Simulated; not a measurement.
YAu (CsCl type, Pm-3m), DFT-PBE with PAW potentials, all energies at zero smearing, with the estimated change up to a 700 eV cutoff added, with one set of potentials and settings (totals compare only within such a set). Cell of 2 atoms (1 Au, 1 Y): -16999.742 eV.

```
element                reference phase  E (eV/atom)
-------  -----------------------------  -----------
Au          Fm-3m, 1 atoms in the cell  -13149.3277
Y        P6_3/mmc, 2 atoms in the cell   -3848.6668
```

Formation energy per atom, worked out: (-16999.742 − 1×(-13149.3277) − 1×(-3848.6668))/2 = -0.874 eV/atom (-84 kJ per mol of atoms), at 0 K, without zero-point energy or fitted corrections.

Measured, for comparison: ΔH_f (eV/atom) -0.82 [room temperature; 298 K; as given in Amanda Wang, Ryan Kingsbury, Matthew McDermott et al., Scientific Reports (2021), doi:10.1038/s41598-021-94550-5] against -0.87. The calculation is for a static lattice.

The workflow started from an entry of the Crystallography Open Database (COD). Whether it is the stable phase at ambient conditions was not checked. The PBE relaxation kept the symmetry of its start; its stability against distortions is not shown here. No spin polarisation was allowed. The references are the lowest solids computed at this level, not always the standard phases. Spin–orbit coupling is left out wherever it is not named.

Potentials: the later of the program's two PAW sets.
